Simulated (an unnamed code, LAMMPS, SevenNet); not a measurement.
**Bulk modulus of rock-salt LiI: levels of theory against measurement**

Reference value: 24 GPa (measured, 0 K, extrapolated to 0 K; as tabulated in Doll and Stoll (1998), arXiv:cond-mat/9801031).

Question: What do ionic model catlow1977, SevenNet-0, LDA, PBE, r²SCAN, HSE06, PBE0 give, and how far is each from the reference?

Answer: 
```tsv
level (code)	value (GPa)	cell (Å³/atom)	difference (%)
ionic model catlow1977 (shell model, LAMMPS)	28.2	25.36	+17.5
SevenNet-0 (SevenNet)	18.9	27.33	-21
LDA (unnamed code)	25.7	24.45	+7.1
PBE (unnamed code)	19.8	27.27	-17.5
r²SCAN (unnamed code)	20.8	27.25	-13.3
HSE06 (unnamed code)	20.6	26.80	-14.2
PBE0 (unnamed code)	21.0	26.76	-12.5
```

Leaving aside ionic model catlow1977, which can be fitted to such values or carry a doubt: Nearest, and too close to rank with a margin of 5.3 % (twice that across the reference) picked here for doubts on the reference and the settings, and for temperature and zero-point motion: LDA (+7.1 %), PBE0 (-12.5 %), r²SCAN (-13.3 %), HSE06 (-14.2 %), PBE (-17.5 %). SevenNet-0 (-21 %) misses by most. Of these only LDA lands within 10 %.

The measured value isn't corrected to a static lattice, so vibrations enter the comparison.  Each level is taken at its own relaxed cell. Cutoffs and k meshes differ between the levels. The unnamed code's density-functional and Hartree–Fock values are scalar-relativistic unless marked +SOC, with PAW data made under PBE.

Empirical potentials (ionic model catlow1977) are fitted to chosen data, which need not cover the solid at hand: agreement can be built in, and what lay outside the fit can be far off. Machine-learned potentials (SevenNet-0) are trained on DFT data, which may include these solids.

Differences are worked out from the printed values.

The unnamed code is a first-principles code.
